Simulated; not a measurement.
**C2H4FNS: single points with varied inputs**

Aim: run C2H4FNS under a spread of inputs, and see what each costs and gives.

The runs use an electronic-structure code, Gaussian basis; the settings change from run to run.

### 1 The geometry

The geometry comes from an earlier relaxation with PBE0-D4 in a triple-zeta def2 set; it is a stationary point, not always the lowest conformer.

9 atoms, charge 0, spin multiplicity 1.

Atoms are counted from 1 here; the program's logs count them from 0.

Bond lengths: N1–C2 1.328 Å, N1–H6 1.007 Å, N1–H7 1.006 Å, C2–S3 1.641 Å, C2–C4 1.505 Å, C4–F5 1.387 Å, C4–H8 1.091 Å, C4–H9 1.091 Å. Angles: C2–N1–H6 120.4°, C2–N1–H7 119.2°, H6–N1–H7 120.4°, N1–C2–S3 125.7°, N1–C2–C4 114.8°, S3–C2–C4 119.5°, C2–C4–F5 112.1°, C2–C4–H8 109.2°, C2–C4–H9 109.2°, F5–C4–H8 108.5°, F5–C4–H9 108.5°, H8–C4–H9 109.3°.

### 2 LC-wPBE/def2-TZVPP

Set apart from the defaults: atoms shaken by 0.15 Å.

in.yaml

```yaml
crystal:
  periodic: [false, false, false]
  atoms:
    - {symbol: N, position_ang: [-1.449288, -0.456056, 0.347130]}
    - {symbol: C, position_ang: [-0.038692, 0.495077, 0.604814]}
    - {symbol: S, position_ang: [0.513472, 1.093108, 1.871469]}
    - {symbol: C, position_ang: [1.032517, 0.193122, -0.447368]}
    - {symbol: F, position_ang: [0.740347, -0.309409, -1.839908]}
    - {symbol: H, position_ang: [-1.383365, -0.705367, -0.540648]}
    - {symbol: H, position_ang: [-2.110557, -0.071783, 0.590261]}
    - {symbol: H, position_ang: [1.749397, -0.452679, -0.318975]}
    - {symbol: H, position_ang: [1.341458, 1.020719, -0.583451]}
basis:
  gaussian: {orbitals: def2-TZVPP}
hamiltonian: {xc: {name: LC-wPBE}}
output: {forces: true}
```

Started as:

```bash
> dft run in.yaml --threads 2 --pin off --events-out ev --progress --plain --max-ram 4352MiB
```

Output, cut to the lines that bear on the results:

```text
Functional definition: LC-wPBE
  name "LC-wPBE"
  cite "Vydrov & Scuseria, J. Chem. Phys. 125, 234109 (2006) doi:10.1063/1.2409292"
  cite "Heyd & Scuseria, J. Chem. Phys. 120, 7274 (2004) doi:10.1063/1.1668634"
  cite "Ernzerhof & Perdew, J. Chem. Phys. 109, 3313 (1998) doi:10.1063/1.476928"
  cite "Perdew, Burke & Ernzerhof, Phys. Rev. Lett. 77, 3865 (1996) doi:10.1103/PhysRevLett.77.3865"
  parent pbe
[...]
1191 factors; their error is unknown
342 factors; integrals over basis functions are off by at most 2.2e-5 eV
[...]
mean field -17171.56844440 eV, -631.0435010245 hartree, gradient 3.2e-5 eV, S^2 0.000000; 0 other end points of the search recorded, 0 dependent functions left out
[...]
reference -17171.56844440 eV, -631.0435010247 hartree; 24, 24 occupied and 198, 198 virtual orbitals, 1191 factors
Total energy: -17171.56844440 eV, -631.0435010247 hartree
Atom 0 at    -1.449288    -0.456056     0.347130 Å, force    19.983893    -4.509108    -0.172439 eV/Å
Atom 1 at    -0.038692     0.495077     0.604814 Å, force    -4.302814    -7.221820    -4.813221 eV/Å
Atom 2 at     0.513472     1.093108     1.871469 Å, force     0.675714     2.364688     3.947363 eV/Å
Atom 3 at     1.032517     0.193122    -0.447368 Å, force    -8.106066    -6.831782    -2.043239 eV/Å
Atom 4 at     0.740347    -0.309409    -1.839908 Å, force    -0.912288     1.007479     2.095033 eV/Å
Atom 5 at    -1.383365    -0.705367    -0.540648 Å, force     0.023603    -1.286290    -4.896886 eV/Å
Atom 6 at    -2.110557    -0.071783     0.590261 Å, force   -15.744592     9.174686     5.756813 eV/Å
Atom 7 at     1.749397    -0.452679    -0.318975 Å, force     3.668828    -3.569759     2.400266 eV/Å
Atom 8 at     1.341458     1.020719    -0.583451 Å, force     4.713721    10.871906    -2.273689 eV/Å
Dipole moment:    -0.025095     0.179873     0.072942 e Å
```

Run time: 4.7 s. Hardware: 2 threads of Arm Neoverse V1, shared host; peak memory 0.34 GiB.

Largest force 20.487 eV/Å, dipole 0.94 D.

### 3 PBE/def2-mTZVPP

This run has coordinates scaled by 0.92, density fitting with cc-pVTZ-jkfit.

in.yaml

```yaml
crystal:
  periodic: [false, false, false]
  atoms:
    - {symbol: N, position_ang: [-1.183808, -0.229660, 0.180515]}
    - {symbol: C, position_ang: [-0.088709, 0.200301, 0.510578]}
    - {symbol: S, position_ang: [0.235001, 0.872852, 1.822571]}
    - {symbol: C, position_ang: [0.910037, 0.033107, -0.433196]}
    - {symbol: F, position_ang: [0.482865, -0.548128, -1.485423]}
    - {symbol: H, position_ang: [-1.300708, -0.630970, -0.646421]}
    - {symbol: H, position_ang: [-1.895195, -0.149221, 0.766902]}
    - {symbol: H, position_ang: [1.647433, -0.523131, -0.039333]}
    - {symbol: H, position_ang: [1.274597, 0.932254, -0.691832]}
basis:
  gaussian: {orbitals: def2-mTZVPP, fitting: {mean_field: cc-pVTZ-jkfit}}
hamiltonian: {xc: {name: PBE}}
output: {forces: true}
```

Launched as before.

Output, cut to the lines that bear on the results:

```text
Functional definition: PBE
  name "PBE"
  cite "Perdew, Burke & Ernzerhof, Phys. Rev. Lett. 77, 3865 (1996) doi:10.1103/PhysRevLett.77.3865"
  parent pbe
[...]
557 factors; integrals over basis functions are off by at most 1.6e-1 eV
[...]
mean field -17169.65420580 eV, -630.9731540537 hartree, gradient 8.4e-5 eV, S^2 0.000000; 0 other end points of the search recorded, 0 dependent functions left out
[...]
reference -17169.65423326 eV, -630.9731550627 hartree; 24, 24 occupied and 109, 109 virtual orbitals, 557 factors
Total energy: -17169.65423326 eV, -630.9731550627 hartree
Atom 0 at    -1.183808    -0.229660     0.180515 Å, force    -3.661141    -1.418336    -1.058349 eV/Å
Atom 1 at    -0.088709     0.200301     0.510578 Å, force     2.475421     0.237877    -0.888964 eV/Å
Atom 2 at     0.235001     0.872852     1.822571 Å, force     1.986425     4.079937     7.946499 eV/Å
Atom 3 at     0.910037     0.033107    -0.433196 Å, force     1.324000     0.619206     0.622303 eV/Å
Atom 4 at     0.482865    -0.548128    -1.485423 Å, force    -1.973007    -3.233225    -6.083461 eV/Å
Atom 5 at    -1.300708    -0.630970    -0.646421 Å, force    -0.945584    -2.351161    -4.695309 eV/Å
Atom 6 at    -1.895195    -0.149221     0.766902 Å, force    -4.238028     0.369816     3.249782 eV/Å
Atom 7 at     1.647433    -0.523131    -0.039333 Å, force     3.274982    -2.114577     1.782089 eV/Å
Atom 8 at     1.274597     0.932254    -0.691832 Å, force     1.756931     3.810464    -0.874591 eV/Å
Dipole moment:    -0.326034    -0.307968    -0.498452 e Å
```

It took 1.8 s on 2 threads of Arm Neoverse V1, shared host.

Largest force 9.151 eV/Å, dipole 3.22 D.

### 4 B97M-V/6-31G*

Set apart from the defaults: the search for lower states set to light.

in.yaml

```yaml
crystal:
  periodic: [false, false, false]
  atoms:
    - {symbol: N, position_ang: [-1.286748, -0.249631, 0.196212]}
    - {symbol: C, position_ang: [-0.096423, 0.217719, 0.554976]}
    - {symbol: S, position_ang: [0.255436, 0.948752, 1.981055]}
    - {symbol: C, position_ang: [0.989171, 0.035986, -0.470865]}
    - {symbol: F, position_ang: [0.524853, -0.595792, -1.614590]}
    - {symbol: H, position_ang: [-1.413813, -0.685836, -0.702632]}
    - {symbol: H, position_ang: [-2.059995, -0.162197, 0.833590]}
    - {symbol: H, position_ang: [1.790688, -0.568621, -0.042754]}
    - {symbol: H, position_ang: [1.385432, 1.013320, -0.751991]}
basis:
  gaussian: {orbitals: "6-31G*"}
hamiltonian: {xc: {name: B97M-V}}
scf: {lower_state_search: light}
```

Launched as before.

Output, cut to the lines that bear on the results:

```text
Functional definition: B97M-V
  name "B97M-V"
  cite "Mardirossian & Head-Gordon, J. Chem. Phys. 142, 074111 (2015) doi:10.1063/1.4907719"
  cite "Becke, J. Chem. Phys. 107, 8554 (1997) doi:10.1063/1.475007"
  cite "Vydrov & Van Voorhis, J. Chem. Phys. 133, 244103 (2010) doi:10.1063/1.3521275"
  # Of w^i u^j: cxij and so on, Table III.
[...]
  gx(w, u) = cx00 + cx01*u + cx02*u^2 + (cx10 + cx11*u)*w
  gss(w, u) = css00 + css02*u^2 + css10*w + (css32*w^3 + css42*w^4)*u^2
  gos(w, u) = cos00 + cos01*u + cos03*u^3 + cos10*w + cos32*w^3*u^2
[...]
      + integral(e_c_pw_mod_opposite_spin*gos(b97_w_opposite, b97_u_opposite)) + vv10(b, c)
1024 factors; their error is unknown
[...]
mean field -17176.82118655 eV, -631.2365357380 hartree, gradient 1.9e-5 eV, S^2 0.000000; 0 other end points of the search recorded, 0 dependent functions left out
reference -17176.82122289 eV, -631.2365370737 hartree; 24, 24 occupied and 63, 63 virtual orbitals, 1024 factors
Total energy: -17176.82122289 eV, -631.2365370737 hartree
```

Wall time 6.5 s (2 threads of Arm Neoverse V1, shared host).

### 5 PBE-QIDH/ANO-RCC-VTZP

Set apart from the defaults: multiplicity 3.

Changes to in.yaml since step 4:

```diff
@@ -13,4 +13,5 @@
 basis:
-  gaussian: {orbitals: "6-31G*"}
-hamiltonian: {xc: {name: B97M-V}}
-scf: {lower_state_search: light}
+  gaussian: {orbitals: ANO-RCC-VTZP}
+magnetization: {spin_polarized: true, initial_magnetization: 2}
+hamiltonian: {xc: {name: PBE-QIDH}}
+output: {forces: true}
```

Same command.

Output, cut to the lines that bear on the results:

```text
Functional definition: PBE-QIDH
  name "PBE-QIDH"
  cite "Brémond, Sancho-García, Pérez-Jiménez & Adamo, J. Chem. Phys. 141, 031101 (2014) doi:10.1063/1.4890314"
  cite "Perdew, Burke & Ernzerhof, Phys. Rev. Lett. 77, 3865 (1996) doi:10.1103/PhysRevLett.77.3865"
[...]
1250 factors; integrals over basis functions are off by at most 9.3e-4 eV
[...]
mean field -17191.82043538 eV, -631.7877479659 hartree, gradient 1.8e-6 eV, S^2 2.018288; 2 other end points of the search recorded, 0 dependent functions left out
9 core orbitals not correlated: weight in the atoms' cores, before any rotation towards them, 1.000 or more for the frozen orbitals, at most 0.000 for the correlated occupied ones
reference -17191.82045741 eV, -631.7877487753 hartree; 16, 14 occupied and 185, 187 virtual orbitals, 1250 factors
second order -28.21727584 eV of doubles, -0.00000000 eV of singles
[...]
Total energy: -17201.22621602 eV, -632.1334040289 hartree
Relativity: scalar
Atom 0 at    -1.286748    -0.249631     0.196212 Å, force    -2.958029    -0.756802     0.012105 eV/Å
Atom 1 at    -0.096423     0.217719     0.554976 Å, force     1.819972    -0.677032    -2.555859 eV/Å
Atom 2 at     0.255436     0.948752     1.981055 Å, force     0.437121     1.025873     2.033808 eV/Å
Atom 3 at     0.989171     0.035986    -0.470865 Å, force     0.214887     0.266509     0.473041 eV/Å
Atom 4 at     0.524853    -0.595792    -1.614590 Å, force     0.044145     0.315665     0.677895 eV/Å
Atom 5 at    -1.413813    -0.685836    -0.702632 Å, force     0.029476     0.222659     0.478579 eV/Å
Atom 6 at    -2.059995    -0.162197     0.833590 Å, force     0.131387    -0.210045    -0.543027 eV/Å
Atom 7 at     1.790688    -0.568621    -0.042754 Å, force     0.131613    -0.058328    -0.304460 eV/Å
Atom 8 at     1.385432     1.013320    -0.751991 Å, force     0.149429    -0.128497    -0.272082 eV/Å
Dipole moment:    -0.153654    -0.024844     0.033165 e Å
```

It took 86 s on 2 threads of Arm Neoverse V1, shared host; peak memory 1.1 GiB.

Largest force 3.210 eV/Å, dipole 0.76 D, ⟨S²⟩ 2.018.

### 6 rPW86-PBE/x2c-TZVPPall

Options: multiplicity 3, a point charge of 0.50 e beside it, rVV10 dispersion.

Changes to in.yaml since step 5:

```diff
@@ -13,5 +13,5 @@
 basis:
-  gaussian: {orbitals: ANO-RCC-VTZP}
+  gaussian: {orbitals: x2c-TZVPPall, point_charges: [{charge: 0.50, position_ang: [5.128, -0.553, -0.121]}]}
 magnetization: {spin_polarized: true, initial_magnetization: 2}
-hamiltonian: {xc: {name: PBE-QIDH}}
+hamiltonian: {xc: {name: rPW86-PBE}, dispersion: rvv10}
 output: {forces: true}
```

The command is unchanged.

Output, cut to the lines that bear on the results:

```text
Functional definition: rPW86-PBE+rVV10
  name "rPW86-PBE+rVV10"
  cite "Murray, Lee & Langreth, J. Chem. Theory Comput. 5, 2754 (2009) doi:10.1021/ct900365q"
  cite "Perdew, Burke & Ernzerhof, Phys. Rev. Lett. 77, 3865 (1996) doi:10.1103/PhysRevLett.77.3865"
  cite "Vydrov & Van Voorhis, J. Chem. Phys. 133, 244103 (2010) doi:10.1063/1.3521275"
  cite "Sabatini, Gorni & de Gironcoli, Phys. Rev. B 87, 041108(R) (2013) doi:10.1103/PhysRevB.87.041108"
  parent "pbe"
[...]
1199 factors; their error is unknown
[...]
mean field -17232.25584727 eV, -633.2737219445 hartree, gradient 5.6e-6 eV, S^2 2.006103; 4 other end points of the search recorded, 0 dependent functions left out
[...]
reference -17232.25594418 eV, -633.2737255061 hartree; 25, 23 occupied and 197, 199 virtual orbitals, 1199 factors
Total energy: -17232.25594418 eV, -633.2737255061 hartree
Relativity: scalar
Atom 0 at    -1.286748    -0.249631     0.196212 Å, force    -3.074087    -0.831992    -0.139281 eV/Å
Atom 1 at    -0.096423     0.217719     0.554976 Å, force     2.382026    -0.433378    -2.530199 eV/Å
Atom 2 at     0.255436     0.948752     1.981055 Å, force     0.518431     1.274177     2.745196 eV/Å
Atom 3 at     0.989171     0.035986    -0.470865 Å, force    -0.017756     0.626885     1.062838 eV/Å
Atom 4 at     0.524853    -0.595792    -1.614590 Å, force    -0.272322    -0.304194    -0.665903 eV/Å
Atom 5 at    -1.413813    -0.685836    -0.702632 Å, force    -0.095514    -0.227186    -0.074729 eV/Å
Atom 6 at    -2.059995    -0.162197     0.833590 Å, force    -0.325495    -0.064582    -0.076985 eV/Å
Atom 7 at     1.790688    -0.568621    -0.042754 Å, force     0.516696    -0.332252     0.021959 eV/Å
Atom 8 at     1.385432     1.013320    -0.751991 Å, force     0.384713     0.292460    -0.349723 eV/Å
Dipole moment:    -0.460789    -0.087067    -0.055934 e Å
```

Wall time 74 s (2 threads of Arm Neoverse V1, shared host); peak memory 0.73 GiB.

Largest force 3.502 eV/Å, dipole 2.27 D, ⟨S²⟩ 2.006.

(Part 1 of 2 ends here.)
